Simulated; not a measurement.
# The cluster Rb2Br (doublet): one molecule under many settings

How do the results and run time of the cluster Rb2Br (doublet) respond when the settings are drawn wide?

Computed with an electronic-structure code, Gaussian basis. Level: the settings change from run to run.

3 further runs of the same task are left out: 3 set aside as unsound or not needed.

### 1 The geometry

The geometry comes from an earlier relaxation with PBE0-D4 in a triple-zeta def2 set; it is a stationary point. Rb takes a core potential in def2 sets; no spin-orbit term is included.

3 atoms, charge 0, spin multiplicity 2.

Atoms are counted from 1 here; the program's logs count them from 0.

Bond lengths: Rb1–Br3 3.196 Å, Rb2–Br3 3.196 Å. Angles: Rb1–Br3–Rb2 87.0°.

### 2 RPBE/def2-SVPD

This run has the search for lower states set to off.

The input, in.yaml:

```yaml
crystal:
  periodic: [false, false, false]
  atoms:
    - {symbol: Rb, position_ang: [1.254733, 0.038956, 1.964281]}
    - {symbol: Rb, position_ang: [-1.741189, -1.164940, -1.022620]}
    - {symbol: Br, position_ang: [0.486457, 1.125985, -0.941651]}
basis:
  gaussian: {orbitals: def2-SVPD}
magnetization: {spin_polarized: true, initial_magnetization: 1}
hamiltonian: {xc: {name: RPBE}}
scf: {lower_state_search: off}
output: {forces: true}
```

Launch:

```sh
$ dft run in.yaml --threads 4 --pin off --events-out ev --progress --plain --max-ram 3916MiB
```

Output:

```text
Functional definition: RPBE
  name "RPBE"
  cite "Hammer, Hansen & Nørskov, Phys. Rev. B 59, 7413 (1999) doi:10.1103/PhysRevB.59.7413"
  cite "Perdew, Burke & Ernzerhof, Phys. Rev. Lett. 77, 3865 (1996) doi:10.1103/PhysRevLett.77.3865"
  parameter kappa = 0.804
  parameter beta = 0.06672455060314922
  exchange = rpbe_x(kappa = kappa, mu = beta*pi^2/3)
  correlation = pbe_c(beta = beta)
these checks for a lower state are left out or cut short: stability, starts, cluster_reference, orbital_swaps, neighbouring_geometries, increment
1017 factors; their error is unknown
mean field evaluation 1: about -71347.7306 eV, gradient 1.4e1 eV
mean field evaluation 2: about -71341.0468 eV, gradient 3.3e1 eV
mean field evaluation 4: about -71349.3458 eV, gradient 1.6e0 eV
mean field evaluation 8: about -71349.3637 eV, gradient 3.4e-2 eV
mean field evaluation 16: about -71349.3445 eV, gradient 4.5e-5 eV
mean field -71349.34451182 eV, -2622.0400484869 hartree, gradient 2.7e-6 eV, S^2 0.750066; 0 other end points of the search recorded, 0 dependent functions left out
the calculation of the forces begins
reference -71349.34457274 eV, -2622.0400507254 hartree; 27, 26 occupied and 68, 69 virtual orbitals, 1017 factors
Total energy: -71349.34457274 eV, -2622.0400507254 hartree
Atom 0 at     1.254733     0.038956     1.964281 Å, force     0.072601    -0.030275     0.163530 eV/Å
Atom 1 at    -1.741189    -1.164940    -1.022620 Å, force    -0.134550    -0.113387    -0.043199 eV/Å
Atom 2 at     0.486457     1.125985    -0.941651 Å, force     0.061949     0.143662    -0.120331 eV/Å
Dipole moment:    -0.203596    -0.471336     0.394231 e Å
Checks for a lower state left out: stability, starts, cluster_reference, orbital_swaps, neighbouring_geometries, increment
```

Run time: 1.6 s. Hardware: 4 threads of Arm Neoverse V2, shared host.

Largest force 0.197 eV/Å, dipole 3.11 D, ⟨S²⟩ 0.750.

### 3 wB97/def2-TZVPD

Set apart from the defaults: a grid of angular degree 11.

in.yaml, as its differences from that of step 2:

```diff
@@ -7,6 +7,4 @@
 basis:
-  gaussian: {orbitals: def2-SVPD}
+  gaussian: {orbitals: def2-TZVPD, final_grid: {core_spheres: 5, valence_spheres: 4, degree: 11}}
 magnetization: {spin_polarized: true, initial_magnetization: 1}
-hamiltonian: {xc: {name: RPBE}}
-scf: {lower_state_search: off}
-output: {forces: true}
+hamiltonian: {xc: {name: wB97}}
```

Launched as before.

Output (excerpt; [...] marks lines left out):

```text
Functional definition: wB97
  name "wB97"
  cite "Chai & Head-Gordon, J. Chem. Phys. 128, 084106 (2008) doi:10.1063/1.2834918"
  cite "Becke, J. Chem. Phys. 107, 8554 (1997) doi:10.1063/1.475007"
[...]
  # The coefficients of nought are those of the uniform gas.
[...]
      + integral(e_c_pw_opposite_spin*poly(b97_u_opposite, 1, cos1, cos2, cos3, cos4))
1068 factors; their error is unknown
539 factors; integrals over basis functions are off by at most 3.0e-5 eV
[...]
mean field -71364.56451727 eV, -2622.5993733704 hartree, gradient 1.1e-5 eV, S^2 0.750905; 5 other end points of the search recorded, 0 dependent functions left out
reference -71364.56451759 eV, -2622.5993733821 hartree; 27, 26 occupied and 96, 97 virtual orbitals, 1068 factors
Total energy: -71364.56451759 eV, -2622.5993733821 hartree
```

It took 4.7 s on 4 threads of Arm Neoverse V2, shared host.

⟨S²⟩ 0.751.

### 4 rPW86-PBE/def2-TZVP

This run has charge -1, multiplicity 1, D3(BJ) dispersion.

The input, in.yaml:

```yaml
crystal:
  periodic: [false, false, false]
  atoms:
    - {symbol: Rb, position_ang: [1.254733, 0.038956, 1.964281]}
    - {symbol: Rb, position_ang: [-1.741189, -1.164940, -1.022620]}
    - {symbol: Br, position_ang: [0.486457, 1.125985, -0.941651]}
basis:
  gaussian: {orbitals: def2-TZVP}
total_charge: -1
hamiltonian: {xc: {name: rPW86-PBE}, dispersion: d3bj}
```

Launched as before.

Output:

```text
Functional definition: rPW86-PBE
  name "rPW86-PBE"
  cite "Murray, Lee & Langreth, J. Chem. Theory Comput. 5, 2754 (2009) doi:10.1021/ct900365q"
  cite "Perdew, Burke & Ernzerhof, Phys. Rev. Lett. 77, 3865 (1996) doi:10.1103/PhysRevLett.77.3865"
  parent pbe
  exchange = rpw86_x
  correlation = pbe_c
1024 factors; their error is unknown
mean field evaluation 1: about -71382.3196 eV, gradient 4.4e1 eV
mean field evaluation 2: about -71377.3022 eV, gradient 6.6e1 eV
mean field evaluation 4: about -71387.0183 eV, gradient 3.5e0 eV
mean field evaluation 8: about -71387.0639 eV, gradient 7.8e-2 eV
mean field evaluation 16: about -71387.0641 eV, gradient 3.9e-5 eV
mean field evaluation 32: about -71384.9882 eV, gradient 3.4e0 eV
mean field -71387.06408082 eV, -2623.4262170801 hartree, gradient 3.9e-5 eV, S^2 0.000000; 2 other end points of the search recorded, 0 dependent functions left out
reference -71387.06416362 eV, -2623.4262201229 hartree; 27, 27 occupied and 87, 87 virtual orbitals, 1024 factors
Total energy: -71387.12360665 eV, -2623.4284046141 hartree
```

It took 14 s on 4 threads of Arm Neoverse V2, shared host.

### 5 B97M-V/def2-TZVPD

Set apart from the defaults: atoms shaken by 0.03 Å, the search for lower states set to full.

The input, in.yaml:

```yaml
crystal:
  periodic: [false, false, false]
  atoms:
    - {symbol: Rb, position_ang: [1.267221, 0.054293, 1.994050]}
    - {symbol: Rb, position_ang: [-1.722821, -1.098566, -1.011176]}
    - {symbol: Br, position_ang: [0.513429, 1.116924, -0.901666]}
basis:
  gaussian: {orbitals: def2-TZVPD}
magnetization: {spin_polarized: true, initial_magnetization: 1}
hamiltonian: {xc: {name: B97M-V}}
scf: {lower_state_search: full}
output: {forces: true}
```

The command is unchanged.

Output (excerpt; [...] marks lines left out):

```text
Functional definition: B97M-V
  name "B97M-V"
  cite "Mardirossian & Head-Gordon, J. Chem. Phys. 142, 074111 (2015) doi:10.1063/1.4907719"
  cite "Becke, J. Chem. Phys. 107, 8554 (1997) doi:10.1063/1.475007"
  cite "Vydrov & Van Voorhis, J. Chem. Phys. 133, 244103 (2010) doi:10.1063/1.3521275"
  # Of w^i u^j: cxij and so on, Table III.
[...]
  gx(w, u) = cx00 + cx01*u + cx02*u^2 + (cx10 + cx11*u)*w
  gss(w, u) = css00 + css02*u^2 + css10*w + (css32*w^3 + css42*w^4)*u^2
  gos(w, u) = cos00 + cos01*u + cos03*u^3 + cos10*w + cos32*w^3*u^2
[...]
      + integral(e_c_pw_mod_opposite_spin*gos(b97_w_opposite, b97_u_opposite)) + vv10(b, c)
1068 factors; their error is unknown
[...]
mean field -71348.85896434 eV, -2622.0222049458 hartree, gradient 4.4e-5 eV, S^2 0.751760; 6 other end points of the search recorded, 0 dependent functions left out
[...]
reference -71348.85905429 eV, -2622.0222082515 hartree; 27, 26 occupied and 96, 97 virtual orbitals, 1068 factors
Total energy: -71348.85905429 eV, -2622.0222082515 hartree
Atom 0 at     1.267221     0.054293     1.994050 Å, force     0.069555    -0.003153     0.117262 eV/Å
Atom 1 at    -1.722821    -1.098566    -1.011176 Å, force    -0.143871    -0.110547    -0.057586 eV/Å
Atom 2 at     0.513429     1.116924    -0.901666 Å, force     0.074316     0.113700    -0.059675 eV/Å
Dipole moment:    -0.318963    -0.693574     0.580924 e Å
```

Wall time 67 s (4 threads of Arm Neoverse V2, shared host); peak memory 0.71 GiB.

Largest force 0.190 eV/Å, dipole 4.61 D, ⟨S²⟩ 0.752.

### 6 All runs side by side

```
              level  charge  multiplicity  geometry  functions  energy (eV)   time
     RPBE/def2-SVPD       0             2   relaxed         95   -71349.345  1.6 s
    wB97/def2-TZVPD       0             2   relaxed        123   -71364.565  4.7 s
rPW86-PBE/def2-TZVP      -1             1   relaxed        114   -71387.124   14 s
  B97M-V/def2-TZVPD       0             2    shaken        123   -71348.859   67 s
```

### 7 What came out

```
                                         quantity                    value
                                             runs                        4
                                         quickest    RPBE/def2-SVPD, 1.6 s
                                          slowest  B97M-V/def2-TZVPD, 67 s
spread of total energies, same state and geometry                  15.2 eV
```

Run time spans a factor of 42, from RPBE/def2-SVPD to B97M-V/def2-TZVPD. The jobs differ in tasks and options as well as level. The totals spread over 15 eV; they can't be compared across methods or bases. At the PBE0-D4/def2-TZVP geometry and in the same state, runs without warnings or point charges leave forces up to 0.20 eV/Å (RPBE/def2-SVPD).
